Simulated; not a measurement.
Question: KCl (rock salt, Fm-3m) is relaxed with plane-wave PAW r²SCAN. What lattice parameters of the conventional cell result?

Answer: a = 6.293 Å.

Question: Is it a metal or does it have a gap at this level?

Answer: A gap of 5.83 eV, direct.

Measured, for comparison: gap (eV) 8.50 [temperature not stated; as given in David Koller, Peter Blaha, Fabien Tran, Journal of Physics Condensed Matter (2013), arXiv:1304.4470] against 5.83; a (Å) 6.248 [0 K or low temperature; as given in Klaus Doll, Hermann Stoll, Physical review. B, Condensed matter (1997), arXiv:cond-mat/9707218] against 6.293. The calculation is for a static lattice.

The cell was relaxed with r²SCAN under the symmetry of its start; phonons on a q-mesh show no instability.

Potentials: the later of the program's two PAW sets.
